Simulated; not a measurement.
**Enthalpy of formation of some silicides**

Method: RPBE (unnamed code, PAW). References are measured values at room or unstated temperature, uncorrected unless marked, so that the deviations hold thermal and zero-point effects besides the level's error.

Values in eV/atom.

```json
[
 {"solid": "B20 (FeSi-type) RuSi", "reference": "-0.602", "RPBE": "-0.614", "deviation (eV/atom)": "-0.012"},
 {"solid": "fluorite CoSi2", "reference": "-0.362", "RPBE": "-0.416", "deviation (eV/atom)": "-0.054"},
 {"solid": "A15 V3Si (cubic form, which distorts at low temperature)", "reference": "-0.481", "RPBE": "-0.450", "deviation (eV/atom)": "+0.031"},
 {"solid": "B20 (FeSi-type) CoSi", "reference": "-0.511", "RPBE": "-0.549", "deviation (eV/atom)": "-0.038"},
 {"solid": "C11b MoSi2", "reference": "-0.496", "RPBE": "-0.462", "deviation (eV/atom)": "+0.034"},
 {"solid": "ZrSi2 (Cmcm, No. 63)", "reference": "-0.625", "RPBE": "-0.628", "deviation (eV/atom)": "-0.003"},
 {"solid": "antifluorite Mg2Si", "reference": "-0.269", "RPBE": "-0.155", "deviation (eV/atom)": "+0.114"},
 {"solid": "A15 Mo3Si", "reference": "-0.324", "RPBE": "-0.307", "deviation (eV/atom)": "+0.017"},
 {"solid": "C11b WSi2", "reference": "-0.283", "RPBE": "-0.304", "deviation (eV/atom)": "-0.021"},
 {"solid": "B20 (FeSi-type) FeSi", "reference": "-0.400", "RPBE": "-0.443", "deviation (eV/atom)": "-0.043"}
]
```

Over these 10 solids the mean deviation is +0.002 eV/atom, the mean absolute deviation 0.037 eV/atom (median 0.032 eV/atom), and the worst case antifluorite Mg2Si at +0.114 eV/atom; the value is too low in 6 of 10 cases.

Spin–orbit coupling is left out, also for the solids with elements from indium on (C11b WSi2); its size isn't shown.

Formation is from the elements' reference phases, gases as molecules.

Differences are worked out from the printed values.

Each level is taken at its own relaxed cell. Caveats: symmetry holds this phase in the static calculation, where it need not be a minimum (A15 V3Si); the relaxation could not lower the start's symmetry, so the cell can be a saddle point above a distorted one (ZrSi2). The unnamed code's density-functional and Hartree–Fock values are scalar-relativistic unless marked +SOC, with PAW data made under PBE.

The unnamed code's runs of these silicides have no spin polarisation; the elemental reference hcp Co is run spin-polarised, from a ferromagnetic start.

Not in this set, of the silicides and borides with a reference value in our tables and a result at some level: 46 for no value at RPBE (not run, a failed fit, an unstable or unbound cell, or a value held back for tests); 17 for a reference of another kind, counted apart. These can be a level's best or worst cases. At least 8 more with a reference value are held back for tests. Solids without a released value at any level aren't counted. Sums of energies from LAMMPS, tight-binding programs and other DFT programs aren't taken. Layered and molecular crystals are counted apart.

References as tabulated in Wang et al. (2021), doi:10.1038/s41598-021-94550-5; the CRC Handbook.
